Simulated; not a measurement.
In DFT-PBE with PAW potentials, NiSb in the NiAs type structure (P6_3/mmc) relaxes to a = 3.974 Å, c = 5.159 Å. Its formation energy from the elements is -0.26 eV/atom, with no fitted shifts.

Electronic character: metallic (no gap). The magnetic state found is non-magnetic (starting moments vanished).

The bulk modulus is 113 GPa.

Measured, for comparison: ΔH_f (eV/atom) -0.34 [room temperature; 298 K; sources disagree; as given in Yubo Zhang, Daniil A. Kitchaev, Julia Yang et al., npj Computational Materials (2018), doi:10.1038/s41524-018-0065-z] against -0.26. The calculation is for a static lattice.

The cell was relaxed with PBE under the symmetry of its start. The workflow began spin-polarised and lost its moments. The references are the lowest solids computed at this level, not always the standard phases. Scalar-relativistic: spin–orbit coupling is off unless named, which matters more the heavier the elements.

Potentials: the later of the program's two PAW sets.
